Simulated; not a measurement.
**CHMg (doublet): one geometry, many settings at angle C1–Mg2–H3 = 180.0°**

Aim: run CHMg (doublet) at one geometry under a spread of methods and options, and see what each costs and gives.

Method: the settings change from run to run; program: unnamed code, Gaussian basis.

29 further runs of the same task are left out: 12 for a known fault of the program, 14 that didn't finish, 3 set aside as unsound or not needed. Runs told in other sessions of the task aren't counted.

### 1 The geometry

The geometry derives from a PBE0/def2-TZVP stationary point (not a proven minimum). One angle is set to the value named; bond lengths are kept.

3 atoms, charge 0, spin multiplicity 2.

Atoms are counted from 1 here; the program's logs count them from 0.

Bond lengths: C1–Mg2 2.097 Å, Mg2–H3 1.697 Å. Angles: C1–Mg2–H3 180.0°.

### 2 BCCD(T) on ROHF/def2-SVP

in.yaml reads:

```yaml
crystal:
  periodic: [false, false, false]
  atoms:
    - {symbol: C, position_ang: [0.000000, 0.000000, 1.963452]}
    - {symbol: Mg, position_ang: [0.000000, 0.000000, -0.133469]}
    - {symbol: H, position_ang: [0.000000, 0.000000, -1.829984]}
basis:
  gaussian: {orbitals: def2-SVP}
magnetization: {spin_polarized: false, initial_magnetization: 1}
correlation: {method: bccd_t, electrons: all, diis_vectors: 12}
```

Launch:

```sh
> dft run in.yaml --threads 1 --pin off --events-out ev --progress --plain --max-ram 2393MiB
```

Standard output (excerpt; [...] marks lines left out):

```text
Functional definition: HF
  name "HF"
  cite "Fock, Z. Phys. 61, 126 (1930) doi:10.1007/BF01340294"
  parent pbe
[...]
339 factors; integrals over basis functions are off by at most 6.5e-4 eV
[...]
mean field -6469.01207908 eV, -237.7318090525 hartree, gradient 6.7e-6 eV, S^2 0.750000; 14 other end points of the search recorded, 0 dependent functions left out
[...]
determinant -6469.01207908 eV, -237.7318090525 hartree, with singles and doubles -6473.02424705 eV, -237.8792535057 hartree
determinant -6468.32583225 eV, -237.7065899463 hartree, with singles and doubles -6472.35228003 eV, -237.8545591733 hartree
determinant -6467.35007169 eV, -237.6707314073 hartree, with singles and doubles -6471.54450797 eV, -237.8248740975 hartree
determinant -6462.20495513 eV, -237.4816518610 hartree, with singles and doubles -6466.43001703 eV, -237.6369200222 hartree
unrestricted determinant -6469.97756369 eV, -237.7672899574 hartree, S^2 1.6939
reference -6469.01207908 eV, -237.7318090525 hartree; 10, 9 occupied and 27, 28 virtual orbitals, 339 factors
second order -3.09879878 eV of doubles, -0.05140870 eV of singles
cycle   1  -4.01035402 eV  change    1.8e-3 eV  update   5.8e-3
[...]
cycle  10  -4.01634745 eV  change    1.7e-5 eV  update   1.6e-5
perturbative correction -0.11282715 eV, -0.0041463213 hartree
Total energy: -6473.14125368 eV, -237.8835534202 hartree
```

Run time: 4.7 s. Hardware: 1 thread of Arm Neoverse V2, shared host.

From the report: correlation -4.1292 eV; largest double amplitude 0.08.

### 3 MP2 on ROHF/6-31++G**

Edit in.yaml of step 2 so:

```diff
@@ -7,4 +7,5 @@
 basis:
-  gaussian: {orbitals: def2-SVP}
+  gaussian: {orbitals: "6-31++G**"}
 magnetization: {spin_polarized: false, initial_magnetization: 1}
-correlation: {method: bccd_t, electrons: all, diis_vectors: 12}
+correlation: {method: mp2, electrons: outside_noble_gas}
+output: {forces: true}
```

Same command.

Standard output (excerpt; [...] marks lines left out):

```text
Functional definition: HF
  name "HF"
  cite "Fock, Z. Phys. 61, 126 (1930) doi:10.1007/BF01340294"
  parent pbe
[...]
398 factors; integrals over basis functions are off by at most 6.4e-4 eV
[...]
mean field -6471.71843739 eV, -237.8312658857 hartree, gradient 1.1e-6 eV, S^2 0.750000; 12 other end points of the search recorded, 0 dependent functions left out
unrestricted determinant -6472.63622232 eV, -237.8649938600 hartree, S^2 1.6888
6 core orbitals not correlated: weight in the atoms' cores, before any rotation towards them, 1.000 or more for the frozen orbitals, at most 0.000 for the correlated occupied ones
reference -6471.71843739 eV, -237.8312658857 hartree; 4, 3 occupied and 38, 39 virtual orbitals, 398 factors
second order -2.95405782 eV of doubles, -0.05167064 eV of singles
[...]
Total energy: -6474.72416585 eV, -237.9417243695 hartree
Atom 0 at     0.000000     0.000000     1.963452 Å, force     0.000000     0.000000     1.231966 eV/Å
Atom 1 at     0.000000     0.000000    -0.133469 Å, force    -0.000000    -0.000000    -1.086532 eV/Å
Atom 2 at     0.000000     0.000000    -1.829984 Å, force    -0.000000    -0.000000    -0.145434 eV/Å
Dipole moment:    -0.000000     0.000000    -0.227063 e Å
```

It took 1.4 s on 1 thread of Arm Neoverse V2, shared host.

### 4 CCSD(T) on UHF/STO-3G

in.yaml reads:

```yaml
crystal:
  periodic: [false, false, false]
  atoms:
    - {symbol: C, position_ang: [0.000000, 0.000000, 1.963452]}
    - {symbol: Mg, position_ang: [0.000000, 0.000000, -0.133469]}
    - {symbol: H, position_ang: [0.000000, 0.000000, -1.829984]}
basis:
  gaussian: {orbitals: STO-3G}
magnetization: {spin_polarized: true, initial_magnetization: 1}
correlation: {method: ccsd_t, electrons: outside_noble_gas}
```

Launched as before.

Standard output (excerpt; [...] marks lines left out):

```text
Functional definition: HF
  name "HF"
  cite "Fock, Z. Phys. 61, 126 (1930) doi:10.1007/BF01340294"
  parent pbe
[...]
156 factors; integrals over basis functions are off by at most 4.4e-4 eV
[...]
mean field -6391.05950163 eV, -234.8671046692 hartree, gradient 2.9e-6 eV, S^2 1.467510; 19 other end points of the search recorded, 0 dependent functions left out
determinant -6391.05950163 eV, -234.8671046692 hartree, with singles and doubles -6392.50731162 eV, -234.9203107049 hartree
determinant -6390.68589335 eV, -234.8533748182 hartree, with singles and doubles -6392.59815879 eV, -234.9236492767 hartree
determinant -6390.45263033 eV, -234.8448025601 hartree, with singles and doubles -6392.43719887 eV, -234.9177341091 hartree
determinant -6388.59044278 eV, -234.7763684299 hartree, with singles and doubles -6390.09753740 eV, -234.8317531357 hartree
[...]
determinant -6388.59044278 eV, -234.7763684299 hartree, with singles and doubles -6390.37894634 eV, -234.8420947234 hartree
determinant -6384.12830433 eV, -234.6123878667 hartree, with singles and doubles -6386.27576671 eV, -234.6913056536 hartree
determinant -6390.59525547 eV, -234.8500439375 hartree, with singles and doubles -6392.27046692 eV, -234.9116068226 hartree
6 core orbitals not correlated: weight in the atoms' cores, before any rotation towards them, 1.000 or more for the frozen orbitals, at most 0.000 for the correlated occupied ones
reference -6391.05950163 eV, -234.8671046692 hartree; 4, 3 occupied and 5, 6 virtual orbitals, 156 factors
second order -0.76840872 eV of doubles, -0.00000000 eV of singles
cycle   1  -1.20572024 eV  change   -5.8e-7 eV  update   4.2e-6
[...]
cycle  12  -1.20576530 eV  change   -1.4e-6 eV  update   7.3e-7
perturbative correction -0.02767513 eV, -0.0010170423 hartree
Total energy: -6392.29294206 eV, -234.9124327689 hartree
```

It took 1 s on 1 thread of Arm Neoverse V2, shared host.

From the report: ⟨S²⟩ of the determinant 1.468 (pure doublet: 0.75); correlation -1.2334 eV; T1 0.178; largest double amplitude 0.11. The determinant of CCSD(T) (⟨S²⟩ 1.47) is far from a pure spin state, so its energy mixes those of several spin states; high orders of coupled cluster remove much of that, low ones don't.

### 5 MRCISD+Q(1,4)/def2-SVP

in.yaml reads:

```yaml
crystal:
  periodic: [false, false, false]
  atoms:
    - {symbol: C, position_ang: [0.000000, 0.000000, 1.963452]}
    - {symbol: Mg, position_ang: [0.000000, 0.000000, -0.133469]}
    - {symbol: H, position_ang: [0.000000, 0.000000, -1.829984]}
basis:
  gaussian: {orbitals: def2-SVP}
magnetization: {spin_polarized: false, initial_magnetization: 1}
correlation: {method: fic_mrcisd_q, electrons: outside_noble_gas, active_space: {window: {electrons: 1, orbitals: 4}}}
accuracy: high
scf: {lower_state_search: full}
```

Same command.

Standard output (excerpt; [...] marks lines left out):

```text
Functional definition: HF
  name "HF"
  cite "Fock, Z. Phys. 61, 126 (1930) doi:10.1007/BF01340294"
  parent pbe
[...]
680 factors; integrals over basis functions are off by at most 3.9e-9 eV
[...]
mean field -6469.01230815 eV, -237.7318174704 hartree, gradient 2.4e-8 eV, S^2 0.750000; 17 other end points of the search recorded, 0 dependent functions left out
reference -6469.01230815 eV, -237.7318174704 hartree; 10, 9 occupied and 27, 28 virtual orbitals, 680 factors
state -6469.01230815 eV, -237.7318174705 hartree
contracted CI cycle   1: correlation 0.00000000 eV, 0.0000000000 hartree, residual 1.43e1 eV
contracted CI cycle   2: correlation -3.41831100 eV, -0.1256206122 hartree, residual 2.20e0 eV
contracted CI cycle   3: correlation -3.54117107 eV, -0.1301356365 hartree, residual 7.18e-1 eV
contracted CI cycle   4: correlation -3.55829342 eV, -0.1307648712 hartree, residual 3.34e-1 eV
[...]
contracted CI cycle  15: correlation -3.56642100 eV, -0.1310635543 hartree, residual 6.18e-5 eV
contracted CI cycle  16: correlation -3.56642100 eV, -0.1310635543 hartree, residual 1.99e-5 eV
contracted CI cycle  17: correlation -3.56642100 eV, -0.1310635543 hartree, residual 7.19e-6 eV
contracted CI cycle  18: correlation -3.56642100 eV, -0.1310635543 hartree, residual 2.72e-6 eV
contracted CI cycle  19: correlation -3.56642100 eV, -0.1310635543 hartree, residual 1.08e-6 eV
contracted CI cycle  20: correlation -3.56642100 eV, -0.1310635543 hartree, residual 5.98e-7 eV
contracted CI cycle  21: correlation -3.56642100 eV, -0.1310635543 hartree, residual 3.75e-7 eV
contracted CI cycle  22: correlation -3.56642100 eV, -0.1310635543 hartree, residual 2.23e-7 eV
contracted CI cycle  23: correlation -3.56642100 eV, -0.1310635543 hartree, residual 1.19e-7 eV
state -6469.01230815 eV, -237.7318174705 hartree; corrected -6472.91167044 eV, -237.8751163916 hartree
WARN: 3 active orbitals are nearly empty or full. The corrections depend on them more than the energy does, and are more stable in an active space without them
Total energy: -6472.91167044 eV, -237.8751163916 hartree
```

Wall time 4.2 s (1 thread of Arm Neoverse V2, shared host).

From the report: 2 determinants; active occupations 1.00, 0.00, 0.00, 0.00. The report marks this result as in doubt.

### 6 CCSDT(Q) on ROHF/STO-3G

in.yaml reads:

```yaml
crystal:
  periodic: [false, false, false]
  atoms:
    - {symbol: C, position_ang: [0.000000, 0.000000, 1.963452]}
    - {symbol: Mg, position_ang: [0.000000, 0.000000, -0.133469]}
    - {symbol: H, position_ang: [0.000000, 0.000000, -1.829984]}
basis:
  gaussian: {orbitals: STO-3G}
magnetization: {spin_polarized: false, initial_magnetization: 1}
correlation: {method: ccsdt_q, electrons: valence}
output: {forces: true}
```

The command is unchanged.

Standard output (excerpt; [...] marks lines left out):

```text
Functional definition: HF
  name "HF"
  cite "Fock, Z. Phys. 61, 126 (1930) doi:10.1007/BF01340294"
  parent pbe
[...]
237 factors; integrals over basis functions are off by at most 5.2e-8 eV
[...]
mean field -6390.56136294 eV, -234.8487984100 hartree, gradient 1.4e-6 eV, S^2 0.750000; 3 other end points of the search recorded, 0 dependent functions left out
[...]
determinant -6390.56136294 eV, -234.8487984100 hartree, with singles and doubles -6392.75239948 eV, -234.9293175177 hartree
determinant -6388.52269038 eV, -234.7738785754 hartree, with singles and doubles -6390.57251068 eV, -234.8492080818 hartree
unrestricted determinant -6391.05964922 eV, -234.8671100929 hartree, S^2 1.4675
2 core orbitals not correlated: weight in the atoms' cores, before any rotation towards them, 1.000 or more for the frozen orbitals, at most 0.000 for the correlated occupied ones
reference -6390.56136294 eV, -234.8487984100 hartree; 8, 7 occupied and 5, 6 virtual orbitals, 237 factors
second order -1.51284001 eV of doubles, -0.01146932 eV of singles
cycle   1  -1.86015270 eV  change   -3.4e-1 eV  update   6.9e-2
[...]
cycle  19  -2.24467918 eV  change    9.5e-7 eV  update   6.7e-7
perturbative correction -0.00239180 eV, -0.0000878972 hartree
[...]
Total energy: -6392.80843393 eV, -234.9313767456 hartree
Atom 0 at     0.000000     0.000000     1.963452 Å, force     0.000000     0.000000    -0.544383 eV/Å
Atom 1 at     0.000000     0.000000    -0.133469 Å, force    -0.000000     0.000000    -1.503060 eV/Å
Atom 2 at     0.000000     0.000000    -1.829984 Å, force     0.000000     0.000000     2.047443 eV/Å
Dipole moment:     0.000000    -0.000000    -0.111151 e Å
```

Wall time 19 s (1 thread of Arm Neoverse V2, shared host); peak memory 0.6 GiB.

From the report: correlation -2.2471 eV; T1 0.014; largest double amplitude 0.11.

### 7 CCSDT(Q) on ROHF/6-31G

Edit in.yaml of step 6 so:

```diff
@@ -7,5 +7,7 @@
 basis:
-  gaussian: {orbitals: STO-3G}
+  gaussian: {orbitals: 6-31G, fitting: {mean_field: def2-universal-jkfit}}
 magnetization: {spin_polarized: false, initial_magnetization: 1}
-correlation: {method: ccsdt_q, electrons: valence}
+correlation: {method: ccsdt_q, electrons: valence, diis_vectors: 4}
+accuracy: high
+scf: {lower_state_search: full}
 output: {forces: true}
```

The command is unchanged.

Standard output (excerpt; [...] marks lines left out):

```text
Functional definition: HF
  name "HF"
  cite "Fock, Z. Phys. 61, 126 (1930) doi:10.1007/BF01340294"
  parent pbe
[...]
205 factors; integrals over basis functions are off by at most 1.2e-1 eV
[...]
mean field -6471.17298274 eV, -237.8112207969 hartree, gradient 4.4e-8 eV, S^2 0.750000; 14 other end points of the search recorded, 0 dependent functions left out
[...]
determinant -6471.17298274 eV, -237.8112207969 hartree, with singles and doubles -6473.63909828 eV, -237.9018488716 hartree
determinant -6470.39835166 eV, -237.7827536301 hartree, with singles and doubles -6472.92543920 eV, -237.8756223841 hartree
determinant -6469.36824037 eV, -237.7448977383 hartree, with singles and doubles -6472.02004728 eV, -237.8423498447 hartree
determinant -6464.64730925 eV, -237.5714067195 hartree, with singles and doubles -6467.33900790 eV, -237.6703248206 hartree
unrestricted determinant -6471.93583224 eV, -237.8392549991 hartree, S^2 1.6549
2 core orbitals not correlated: weight in the atoms' cores, before any rotation towards them, 1.000 or more for the frozen orbitals, at most 0.000 for the correlated occupied ones
reference -6471.17298274 eV, -237.8112207969 hartree; 8, 7 occupied and 14, 15 virtual orbitals, 205 factors
second order -1.74160195 eV of doubles, -0.00821448 eV of singles
cycle   1  -2.16113460 eV  change   -4.1e-1 eV  update   7.2e-2
[...]
cycle  59  -2.55506870 eV  change  -9.4e-10 eV  update   1.5e-9
perturbative correction -0.00490829 eV, -0.0001803764 hartree
[...]
Total energy: -6473.73295973 eV, -237.9052982162 hartree
Atom 0 at     0.000000     0.000000     1.963452 Å, force     0.000000     0.000000     1.719302 eV/Å
Atom 1 at     0.000000     0.000000    -0.133469 Å, force    -0.000000    -0.000000    -1.156885 eV/Å
Atom 2 at     0.000000     0.000000    -1.829984 Å, force     0.000000     0.000000    -0.562417 eV/Å
Dipole moment:    -0.000000     0.000000    -0.116665 e Å
```

Run time: 1.8 min. Hardware: 1 thread of Arm Neoverse V2, shared host; peak memory 1.2 GiB.

From the report: correlation -2.5600 eV; T1 0.017; largest double amplitude 0.10.

### 8 All runs side by side

 † marks a result that the program doubts.

```csv
level,correlated,functions,energy (eV),time
BCCD(T) on ROHF/def2-SVP,all,37,-6473.1413,4.7 s
MP2 on ROHF/6-31++G**,outside noble gas,48,-6474.7242,1.4 s
CCSD(T) on UHF/STO-3G,outside noble gas,15,-6392.2929,1 s
"MRCISD+Q(1,4)/def2-SVP †",outside noble gas,37,-6472.9117,4.2 s
CCSDT(Q) on ROHF/STO-3G,valence,15,-6392.8084,19 s
CCSDT(Q) on ROHF/6-31G,valence,24,-6473.7330,1.8 min
```

### 9 Results

| quantity | value |
| --- | --- |
| runs | 6 |
| quickest | CCSD(T) on UHF/STO-3G, 1 s |
| slowest | CCSDT(Q) on ROHF/6-31G, 1.8 min |

In words: Total energies in different bases, with other cores or another treatment of relativity can't be set against each other. CCSDT(Q) on ROHF/6-31G took 104 times as long as CCSD(T) on UHF/STO-3G; the jobs differ in more than the method.
